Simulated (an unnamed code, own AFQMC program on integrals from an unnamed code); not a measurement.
# BSiC (doublet): AFQMC on the coupled-cluster ladder, cc-pVDZ

Aim: compute BSiC (doublet) with auxiliary-field quantum Monte Carlo on the same integrals as coupled cluster, and set the energies side by side.

Program: unnamed code, Gaussian basis, and an in-house AFQMC program on its integrals; all values are calculated. Level of theory: cc-pVDZ, frozen cores. These are calculated values, not measurements.

The runs, in order: PBE (unrestricted); r2SCAN (unrestricted); PBE0 (unrestricted); B3LYP (unrestricted); wB97M-V (unrestricted); B2PLYP (unrestricted); CCSD(T) on UHF; CCSDT(Q) on UHF; CCSD(T) on UHF; CCSD(T) on UHF; Phaseless AFQMC, CISD trial on UHF; Phaseless AFQMC, single-determinant trial on UHF; Free-projection AFQMC, CISD trial on UHF; CCSD(T) on ROHF; CCSDT(Q) on ROHF; Phaseless AFQMC, CISD trial on ROHF; Phaseless AFQMC, single-determinant trial on ROHF; Free-projection AFQMC, CISD trial on ROHF.

## 1. The system

The geometry is a PBE0/def2-TZVP stationary point (not a proven minimum).

3 atoms, charge 0, spin multiplicity 2.

Atoms are counted from 1 here; the program's logs count them from 0.

Bond lengths: B1–C2 1.370 Å, C2–Si3 1.676 Å. Angles: B1–C2–Si3 180.0°.

## 2. PBE (unrestricted)

Input file in.yaml:

```yaml
crystal:
  periodic: [false, false, false]
  atoms:
    - {symbol: B, position_ang: [0.000000, 0.000000, -1.472133]}
    - {symbol: C, position_ang: [0.000000, 0.000000, -0.102133]}
    - {symbol: Si, position_ang: [0.000000, 0.000000, 1.574267]}
basis:
  gaussian: {orbitals: cc-pVDZ}
magnetization: {spin_polarized: true, initial_magnetization: 1}
hamiltonian: {xc: {name: PBE}}
output: {orbitals: {seedname: orbitals}}
```

Command:

```sh
$ dft run in.yaml --threads 1 --pin off --events-out ev --progress --plain --max-ram 1843MiB
```

Log:

```text
Functional definition: PBE
  name "PBE"
  cite "Perdew, Burke & Ernzerhof, Phys. Rev. Lett. 77, 3865 (1996) doi:10.1103/PhysRevLett.77.3865"
  parent pbe
  parameter kappa = 0.804
  parameter beta = 0.06672455060314922
  exchange = pbe_x(kappa = kappa, mu = beta*pi^2/3)
  correlation = pbe_c(beta = beta)
572 factors; their error is unknown
mean field evaluation 1: about -9565.1347 eV, gradient 5.0e1 eV
mean field evaluation 2: about -9479.3400 eV, gradient 9.3e1 eV
mean field evaluation 4: about -9574.0809 eV, gradient 2.3e1 eV
mean field evaluation 8: about -9579.1576 eV, gradient 5.3e-2 eV
mean field evaluation 16: about -9579.1390 eV, gradient 4.1e-5 eV
mean field -9579.13897462 eV, -352.0268643435 hartree, gradient 3.4e-5 eV, S^2 0.777055; 0 other end points of the search recorded, 0 dependent functions left out
reference -9579.13900446 eV, -352.0268654404 hartree; 13, 12 occupied and 33, 34 virtual orbitals, 572 factors
Total energy: -9579.13900446 eV, -352.0268654404 hartree
```

Wall time 1.1 s (1 thread of Arm Neoverse V1, shared host).

From the report: ⟨S²⟩ of the determinant 0.777 (pure doublet: 0.75).

## 3. r2SCAN (unrestricted)

Changes to in.yaml since step 2:

```diff
@@ -9,3 +9,2 @@
 magnetization: {spin_polarized: true, initial_magnetization: 1}
-hamiltonian: {xc: {name: PBE}}
-output: {orbitals: {seedname: orbitals}}
+hamiltonian: {xc: {name: r2SCAN}}
```

The command is unchanged.

Log:

```text
Functional definition: r2SCAN
  name "r2SCAN"
  cite "Furness, Kaplan, Ning, Perdew & Sun, J. Phys. Chem. Lett. 11, 8208 (2020) doi:10.1021/acs.jpclett.0c02405"
  cite "Furness, Kaplan, Ning, Perdew & Sun, J. Phys. Chem. Lett. 11, 9248 (2020) doi:10.1021/acs.jpclett.0c03077"
  parent r2scan
  parameter k0 = 0.174
  parameter k1 = 0.065
  parameter a1 = 4.9479
  exchange = r2scan_x(k0 = k0, k1 = k1, a1 = a1)
  correlation = r2scan_c
572 factors; their error is unknown
mean field evaluation 1: about -9572.0122 eV, gradient 4.6e1 eV
mean field evaluation 2: about -9500.0690 eV, gradient 8.7e1 eV
mean field evaluation 4: about -9581.2505 eV, gradient 1.7e1 eV
mean field evaluation 8: about -9583.7807 eV, gradient 1.2e-1 eV
mean field evaluation 16: about -9583.7641 eV, gradient 3.4e-4 eV
mean field -9583.76412752 eV, -352.1968355777 hartree, gradient 5.0e-5 eV, S^2 0.799923; 2 other end points of the search recorded, 0 dependent functions left out
reference -9583.76413722 eV, -352.1968359343 hartree; 13, 12 occupied and 33, 34 virtual orbitals, 572 factors
Total energy: -9583.76413722 eV, -352.1968359343 hartree
```

It took 3.2 s on 1 thread of Arm Neoverse V1, shared host.

From the report: ⟨S²⟩ of the determinant 0.800 (pure doublet: 0.75).

## 4. PBE0 (unrestricted)

Changes to in.yaml since step 3:

```diff
@@ -9,2 +9,3 @@
 magnetization: {spin_polarized: true, initial_magnetization: 1}
-hamiltonian: {xc: {name: r2SCAN}}
+hamiltonian: {xc: {name: PBE0}}
+output: {orbitals: {seedname: orbitals}}
```

Launched as before.

Log:

```text
Functional definition: PBE0
  name "PBE0"
  cite "Adamo & Barone, J. Chem. Phys. 110, 6158 (1999) doi:10.1063/1.478522"
  cite "Perdew, Burke & Ernzerhof, Phys. Rev. Lett. 77, 3865 (1996) doi:10.1103/PhysRevLett.77.3865"
  parent pbe
  parameter a = 0.25
  parameter kappa = 0.804
  parameter beta = 0.06672455060314922
  exchange = (1 - a)*pbe_x(kappa = kappa, mu = beta*pi^2/3) + a*exact_x
  correlation = pbe_c(beta = beta)
453 factors; integrals over basis functions are off by at most 8.6e-4 eV
mean field evaluation 1: about -9570.0885 eV, gradient 4.2e1 eV
mean field evaluation 2: about -9521.6806 eV, gradient 8.0e1 eV
mean field evaluation 4: about -9578.9617 eV, gradient 1.0e1 eV
mean field evaluation 8: about -9579.8558 eV, gradient 4.6e-1 eV
mean field evaluation 16: about -9579.8661 eV, gradient 1.8e-3 eV
mean field -9579.86605117 eV, -352.0535839141 hartree, gradient 2.1e-5 eV, S^2 0.792140; 2 other end points of the search recorded, 0 dependent functions left out
reference -9579.86607383 eV, -352.0535847466 hartree; 13, 12 occupied and 33, 34 virtual orbitals, 453 factors
Total energy: -9579.86607383 eV, -352.0535847466 hartree
```

Run time: 1.7 s. Hardware: 1 thread of Arm Neoverse V1, shared host.

From the report: ⟨S²⟩ of the determinant 0.792 (pure doublet: 0.75).

## 5. B3LYP (unrestricted)

Changes to in.yaml since step 4:

```diff
@@ -9,3 +9,2 @@
 magnetization: {spin_polarized: true, initial_magnetization: 1}
-hamiltonian: {xc: {name: PBE0}}
-output: {orbitals: {seedname: orbitals}}
+hamiltonian: {xc: {name: B3LYP}}
```

Same command.

Log, shortened:

```text
Functional definition: B3LYP
  name "B3LYP"
  cite "Stephens, Devlin, Chabalowski & Frisch, J. Phys. Chem. 98, 11623 (1994) doi:10.1021/j100096a001"
  cite "Becke, Phys. Rev. A 38, 3098 (1988) doi:10.1103/PhysRevA.38.3098"
  cite "Lee, Yang & Parr, Phys. Rev. B 37, 785 (1988) doi:10.1103/PhysRevB.37.785"
  cite "Vosko, Wilk & Nusair, Can. J. Phys. 58, 1200 (1980) doi:10.1139/p80-159"
[...]
453 factors; integrals over basis functions are off by at most 8.6e-4 eV
[...]
mean field -9586.14031247 eV, -352.2841587640 hartree, gradient 7.7e-5 eV, S^2 0.771670; 0 other end points of the search recorded, 0 dependent functions left out
reference -9586.14050957 eV, -352.2841660073 hartree; 13, 12 occupied and 33, 34 virtual orbitals, 453 factors
Total energy: -9586.14050957 eV, -352.2841660073 hartree
```

Run time: 1.5 s. Hardware: 1 thread of Arm Neoverse V1, shared host.

From the report: ⟨S²⟩ of the determinant 0.772 (pure doublet: 0.75).

## 6. wB97M-V (unrestricted)

Changes to in.yaml since step 5:

```diff
@@ -9,2 +9,3 @@
 magnetization: {spin_polarized: true, initial_magnetization: 1}
-hamiltonian: {xc: {name: B3LYP}}
+hamiltonian: {xc: {name: wB97M-V}}
+output: {orbitals: {seedname: orbitals}}
```

Same command.

Log, shortened:

```text
Functional definition: wB97M-V
  name "wB97M-V"
  cite "Mardirossian & Head-Gordon, J. Chem. Phys. 144, 214110 (2016) doi:10.1063/1.4952647"
  cite "Becke, J. Chem. Phys. 107, 8554 (1997) doi:10.1063/1.475007"
  cite "Vydrov & Van Voorhis, J. Chem. Phys. 133, 244103 (2010) doi:10.1063/1.3521275"
  # Of w^i u^j: cxij and so on, Table III.
[...]
  gx(w, u) = 1 - cx + cx01*u + cx10*w
  gss(w, u) = css00 + css04*u^4 + css10*w + css20*w^2 + css43*w^4*u^3
  gos(w, u) = cos00 + cos10*w + (cos20 + cos21*u)*w^2 + (cos60 + cos61*u)*w^6
[...]
      + integral(e_c_pw_mod_opposite_spin*gos(b97_w_opposite, b97_u_opposite)) + vv10(b, c)
453 factors; integrals over basis functions are off by at most 8.6e-4 eV
148 factors; integrals over basis functions are off by at most 1.6e-5 eV
[...]
mean field -9584.42578967 eV, -352.2211512134 hartree, gradient 7.9e-6 eV, S^2 0.787523; 0 other end points of the search recorded, 0 dependent functions left out
reference -9584.42582189 eV, -352.2211523973 hartree; 13, 12 occupied and 33, 34 virtual orbitals, 453 factors
Total energy: -9584.42582189 eV, -352.2211523973 hartree
```

It took 6 s on 1 thread of Arm Neoverse V1, shared host.

From the report: ⟨S²⟩ of the determinant 0.788 (pure doublet: 0.75).

## 7. B2PLYP (unrestricted)

Changes to in.yaml since step 6:

```diff
@@ -9,3 +9,3 @@
 magnetization: {spin_polarized: true, initial_magnetization: 1}
-hamiltonian: {xc: {name: wB97M-V}}
-output: {orbitals: {seedname: orbitals}}
+hamiltonian: {xc: {name: B2PLYP}}
+correlation: {electrons: outside_noble_gas}
```

The command is unchanged.

Log, shortened:

```text
Functional definition: B2PLYP
  name "B2PLYP"
  cite "Grimme, J. Chem. Phys. 124, 034108 (2006) doi:10.1063/1.2148954"
  cite "Becke, Phys. Rev. A 38, 3098 (1988) doi:10.1103/PhysRevA.38.3098"
  cite "Lee, Yang & Parr, Phys. Rev. B 37, 785 (1988) doi:10.1103/PhysRevB.37.785"
[...]
453 factors; integrals over basis functions are off by at most 8.6e-4 eV
[...]
mean field -9577.93809634 eV, -351.9827328810 hartree, gradient 5.6e-6 eV, S^2 0.804614; 4 other end points of the search recorded, 0 dependent functions left out
7 core orbitals not correlated: weight in the atoms' cores, before any rotation towards them, 1.000 or more for the frozen orbitals, at most 0.000 for the correlated occupied ones
reference -9577.93822133 eV, -351.9827374742 hartree; 6, 5 occupied and 33, 34 virtual orbitals, 453 factors
second order -9.04669688 eV of doubles, -0.00000000 eV of singles
Total energy: -9580.38082949 eV, -352.0725016683 hartree
```

Run time: 3.8 s. Hardware: 1 thread of Arm Neoverse V1, shared host.

From the report: ⟨S²⟩ of the determinant 0.805 (pure doublet: 0.75).

## 8. CCSD(T) on UHF

Changes to in.yaml since step 7:

```diff
@@ -9,3 +9,2 @@
 magnetization: {spin_polarized: true, initial_magnetization: 1}
-hamiltonian: {xc: {name: B2PLYP}}
-correlation: {electrons: outside_noble_gas}
+correlation: {method: ccsd_t, electrons: outside_noble_gas, hamiltonian_folder: ham}
```

Launched as before.

Log, shortened:

```text
Functional definition: HF
  name "HF"
  cite "Fock, Z. Phys. 61, 126 (1930) doi:10.1007/BF01340294"
  parent pbe
[...]
453 factors; integrals over basis functions are off by at most 8.6e-4 eV
[...]
mean field -9559.97470945 eV, -351.3225905886 hartree, gradient 4.3e-6 eV, S^2 1.052142; 17 other end points of the search recorded, 0 dependent functions left out
determinant -9559.97470945 eV, -351.3225905886 hartree, with singles and doubles -9567.27373823 eV, -351.5908249488 hartree
determinant -9558.19010579 eV, -351.2570076139 hartree, with singles and doubles -9565.34298152 eV, -351.5198709484 hartree
determinant -9558.14709736 eV, -351.2554270832 hartree, with singles and doubles -9564.37169133 eV, -351.4841766924 hartree
determinant -9557.81002315 eV, -351.2430398343 hartree, with singles and doubles -9564.37259997 eV, -351.4842100843 hartree
[...]
determinant -9557.26696376 eV, -351.2230827698 hartree, with singles and doubles -9563.99723547 eV, -351.4704156933 hartree
determinant -9556.76422808 eV, -351.2046075743 hartree, with singles and doubles -9563.96137571 eV, -351.4690978716 hartree
determinant -9556.61987222 eV, -351.1993025944 hartree, with singles and doubles -9563.83095244 eV, -351.4643049047 hartree
7 core orbitals not correlated: weight in the atoms' cores, before any rotation towards them, 1.000 or more for the frozen orbitals, at most 0.000 for the correlated occupied ones
reference -9559.97470945 eV, -351.3225905886 hartree; 6, 5 occupied and 33, 34 virtual orbitals, 453 factors
second order -6.58157559 eV of doubles, -0.00000000 eV of singles
cycle   1  -7.29843930 eV  change    5.9e-4 eV  update   3.5e-3
[...]
cycle   9  -7.30384738 eV  change   -2.6e-6 eV  update   5.8e-6
perturbative correction -0.47723062 eV, -0.0175379018 hartree
Total energy: -9567.75578745 eV, -351.6085399309 hartree
```

It took 8.5 s on 1 thread of Arm Neoverse V1, shared host.

From the report: ⟨S²⟩ of the determinant 1.052 (pure doublet: 0.75); correlation -7.7811 eV; T1 0.051; largest double amplitude 0.07.

This run also writes the integrals to the folder ham.

## 9. CCSDT(Q) on UHF

Changes to in.yaml since step 8:

```diff
@@ -9,2 +9,2 @@
 magnetization: {spin_polarized: true, initial_magnetization: 1}
-correlation: {method: ccsd_t, electrons: outside_noble_gas, hamiltonian_folder: ham}
+correlation: {method: ccsdt_q, electrons: outside_noble_gas}
```

Launched as before.

Log, shortened:

```text
Functional definition: HF
  name "HF"
  cite "Fock, Z. Phys. 61, 126 (1930) doi:10.1007/BF01340294"
  parent pbe
[...]
837 factors; integrals over basis functions are off by at most 1.4e-7 eV
[...]
mean field -9559.97475868 eV, -351.3225923978 hartree, gradient 4.5e-6 eV, S^2 1.052144; 19 other end points of the search recorded, 0 dependent functions left out
determinant -9559.97475868 eV, -351.3225923978 hartree, with singles and doubles -9567.27379400 eV, -351.5908269984 hartree
determinant -9558.19014601 eV, -351.2570090920 hartree, with singles and doubles -9565.34303409 eV, -351.5198728804 hartree
determinant -9558.14714323 eV, -351.2554287688 hartree, with singles and doubles -9564.37174758 eV, -351.4841787597 hartree
determinant -9557.81006951 eV, -351.2430415383 hartree, with singles and doubles -9564.37265177 eV, -351.4842119879 hartree
[...]
determinant -9557.26702247 eV, -351.2230849274 hartree, with singles and doubles -9563.99728673 eV, -351.4704175771 hartree
determinant -9556.76426728 eV, -351.2046090150 hartree, with singles and doubles -9563.96142864 eV, -351.4690998166 hartree
determinant -9556.61992436 eV, -351.1993045105 hartree, with singles and doubles -9563.83100424 eV, -351.4643068083 hartree
7 core orbitals not correlated: weight in the atoms' cores, before any rotation towards them, 1.000 or more for the frozen orbitals, at most 0.000 for the correlated occupied ones
reference -9559.97475868 eV, -351.3225923978 hartree; 6, 5 occupied and 33, 34 virtual orbitals, 837 factors
second order -6.58158914 eV of doubles, -0.00000000 eV of singles
cycle   1  -6.81387315 eV  change   -2.3e-1 eV  update   1.3e-1
[...]
cycle  27  -7.85594858 eV  change   -5.5e-7 eV  update   2.8e-7
perturbative correction -0.06101834 eV, -0.0022423827 hartree
Total energy: -9567.89172560 eV, -351.6135355658 hartree
```

It took 39 s on 1 thread of Arm Neoverse V1, shared host; peak memory 0.38 GiB.

From the report: ⟨S²⟩ of the determinant 1.052 (pure doublet: 0.75); correlation -7.9170 eV; T1 0.061; largest double amplitude 0.10.

## 10. CCSD(T) on UHF

Changes to in.yaml since step 9:

```diff
@@ -7,4 +7,4 @@
 basis:
-  gaussian: {orbitals: cc-pVDZ}
+  gaussian: {orbitals: def2-TZVPP}
 magnetization: {spin_polarized: true, initial_magnetization: 1}
-correlation: {method: ccsdt_q, electrons: outside_noble_gas}
+correlation: {method: ccsd_t, electrons: outside_noble_gas}
```

Same command.

Log, shortened:

```text
Functional definition: HF
  name "HF"
  cite "Fock, Z. Phys. 61, 126 (1930) doi:10.1007/BF01340294"
  parent pbe
[...]
643 factors; integrals over basis functions are off by at most 1.2e-3 eV
[...]
mean field -9560.60484822 eV, -351.3457477614 hartree, gradient 4.0e-6 eV, S^2 1.044389; 18 other end points of the search recorded, 0 dependent functions left out
determinant -9560.60484822 eV, -351.3457477614 hartree, with singles and doubles -9569.21656265 eV, -351.6622224295 hartree
determinant -9558.90772575 eV, -351.2833796609 hartree, with singles and doubles -9567.41519604 eV, -351.5960234277 hartree
determinant -9558.80686706 eV, -351.2796731726 hartree, with singles and doubles -9566.31876460 eV, -351.5557303155 hartree
determinant -9558.48666259 eV, -351.2679058751 hartree, with singles and doubles -9566.33990079 eV, -351.5565070561 hartree
[...]
determinant -9557.93428371 eV, -351.2476063258 hartree, with singles and doubles -9565.84367252 eV, -351.5382710035 hartree
determinant -9557.44324896 eV, -351.2295611317 hartree, with singles and doubles -9565.91731735 eV, -351.5409774010 hartree
determinant -9557.25035687 eV, -351.2224724778 hartree, with singles and doubles -9565.71252563 eV, -351.5334514439 hartree
7 core orbitals not correlated: weight in the atoms' cores, before any rotation towards them, 1.000 or more for the frozen orbitals, at most 0.000 for the correlated occupied ones
reference -9560.60484822 eV, -351.3457477614 hartree; 6, 5 occupied and 91, 92 virtual orbitals, 643 factors
second order -7.91986090 eV of doubles, -0.00000000 eV of singles
cycle   1  -8.49984760 eV  change   -4.8e-1 eV  update   2.6e-2
[...]
cycle  12  -8.54569279 eV  change    3.7e-6 eV  update   6.8e-6
perturbative correction -0.62977385 eV, -0.0231437620 hartree
Total energy: -9569.78031486 eV, -351.6829399411 hartree
```

Wall time 36 s (1 thread of Arm Neoverse V1, shared host); peak memory 0.5 GiB.

From the report: ⟨S²⟩ of the determinant 1.044 (pure doublet: 0.75); correlation -9.1755 eV; T1 0.050; largest double amplitude 0.06.

## 11. CCSD(T) on UHF

Changes to in.yaml since step 10:

```diff
@@ -7,3 +7,3 @@
 basis:
-  gaussian: {orbitals: def2-TZVPP}
+  gaussian: {orbitals: "def2-QZVPP.json"}
 magnetization: {spin_polarized: true, initial_magnetization: 1}
```

Same command.

Log, shortened:

```text
Functional definition: HF
  name "HF"
  cite "Fock, Z. Phys. 61, 126 (1930) doi:10.1007/BF01340294"
  parent pbe
[...]
1108 factors; integrals over basis functions are off by at most 1.2e-3 eV
[...]
mean field -9560.88649648 eV, -351.3560981442 hartree, gradient 4.3e-6 eV, S^2 1.045902; 14 other end points of the search recorded, 0 dependent functions left out
determinant -9560.88649648 eV, -351.3560981442 hartree, with singles and doubles -9570.02767734 eV, -351.6920303446 hartree
determinant -9559.19383970 eV, -351.2938941548 hartree, with singles and doubles -9568.23323294 eV, -351.6260857290 hartree
determinant -9559.10117736 eV, -351.2904888766 hartree, with singles and doubles -9567.12422639 eV, -351.5853304902 hartree
determinant -9558.78193223 eV, -351.2787568343 hartree, with singles and doubles -9567.14530824 eV, -351.5861052338 hartree
determinant -9558.64542373 eV, -351.2737402395 hartree, with singles and doubles -9567.03948502 eV, -351.5822163021 hartree
determinant -9558.47885970 eV, -351.2676191244 hartree, with singles and doubles -9566.91331197 eV, -351.5775795280 hartree
determinant -9557.73728948 eV, -351.2403669213 hartree, with singles and doubles -9566.72605177 eV, -351.5706978429 hartree
7 core orbitals not correlated: weight in the atoms' cores, before any rotation towards them, 1.000 or more for the frozen orbitals, at most 0.000 for the correlated occupied ones
reference -9560.88649648 eV, -351.3560981442 hartree; 6, 5 occupied and 171, 172 virtual orbitals, 1108 factors
second order -8.45537559 eV of doubles, -0.00000000 eV of singles
cycle   1  -8.89669385 eV  change   -6.6e-1 eV  update   3.1e-2
[...]
cycle  12  -8.96403108 eV  change    8.2e-6 eV  update   8.4e-6
perturbative correction -0.67596455 eV, -0.0248412391 hartree
Total energy: -9570.52649212 eV, -351.7103614496 hartree
```

It took 6.6 min on 1 thread of Arm Neoverse V1, shared host; peak memory 1.4 GiB.

From the report: ⟨S²⟩ of the determinant 1.046 (pure doublet: 0.75); correlation -9.6400 eV; T1 0.051; largest double amplitude 0.06.

## 12. Phaseless AFQMC, CISD trial on UHF

It reads the integrals that the CCSD(T) run on this determinant wrote.

Command:

```sh
$ afqmc ham --method phaseless --trial cisd --walkers 60 --populations 1 --least-time 40 --time-step 0.005 --steps-per-block 50 --equilibration-blocks 28 --max-blocks 300 --target-error 0.0004 --factor-cut 1e-05 --start spin_pure --seed 9479 --release-times 0.24,0.51,0.99,1.62,2.4 --release-step 0.03 --release-every 4 --taylor-order 6
```

Log:

```text
orbitals 39  electrons 6 5  factors 297 of 453
reference energy -351.32259059 Eh
CCSD correlation -0.26841139 Eh in 15 cycles, weight of the determinant in the CISD state 0.8010
energy of the start -351.574548 Eh
 block  time / (1/Eh)  mean weight  energy / Eh
     1     0.250  1.0002  -351.578323
     2     0.500  0.9993  -351.586010
     3     0.750  0.9998  -351.593020
     4     1.000  1.0018  -351.593476
     5     1.250  0.9980  -351.596337
     6     1.500  1.0001  -351.595209
     7     1.750  1.0009  -351.600791
     8     2.000  0.9996  -351.607279
     9     2.250  1.0005  -351.598992
    10     2.500  0.9994  -351.601896
    17     4.250  0.9987  -351.611752
    25     6.250  1.0006  -351.601469
    33     8.250  1.0020  -351.596301
    41    10.250  1.0002  -351.604945
    49    12.250  0.9995  -351.622284
    57    14.250  1.0006  -351.612444
    65    16.250  0.9988  -351.612266
    73    18.250  1.0005  -351.608173
    81    20.250  1.0007  -351.623548
    89    22.250  0.9982  -351.598359
    97    24.250  1.0001  -351.597829
   105    26.250  0.9984  -351.605353
   113    28.250  0.9997  -351.602868
   121    30.250  1.0015  -351.600864
   129    32.250  1.0015  -351.610194
   137    34.250  1.0020  -351.622100
   145    36.250  0.9997  -351.606161
   153    38.250  1.0021  -351.610484
   161    40.250  1.0002  -351.619561
   169    42.250  1.0006  -351.598910
   177    44.250  1.0020  -351.625199
   185    46.250  0.9977  -351.615594
   193    48.250  0.9988  -351.610592
   201    50.250  0.9999  -351.592145
   209    52.250  0.9984  -351.624202
   217    54.250  0.9989  -351.620268
   225    56.250  1.0005  -351.595366
   233    58.250  0.9987  -351.610681
   241    60.250  1.0020  -351.631942
   249    62.250  1.0003  -351.617794
   257    64.250  1.0002  -351.615237
   265    66.250  0.9999  -351.619244
   273    68.250  0.9990  -351.613959
   281    70.250  0.9987  -351.607127
   289    72.250  0.9995  -351.626476
   297    74.250  1.0002  -351.608277
   305    76.250  0.9980  -351.615331
   313    78.250  1.0007  -351.609332
   321    80.250  0.9991  -351.618784
blocks merged  error / Eh  count
     1  0.000634  300
     2  0.000803  150
     4  0.000968  75
     8  0.001028  37
    16  0.001183  18
    32  0.001259  9
released: time / (1/Eh)  energy / Eh  error  mean overlap
  0.24  -351.612357  0.001067  0.9976
  0.51  -351.612283  0.000829  0.9898
  0.99  -351.611471  0.000968  1.0068
  1.62  -351.615036  0.001137  0.9862
  2.40  -351.613372  0.001486  0.9936
energy -351.612851 +/- 0.001183 Eh
```

Energy -9567.8731 ± 0.0322 eV. Caveats: constraint bias not in the error; error above the target.

[end of part 1 of 2]
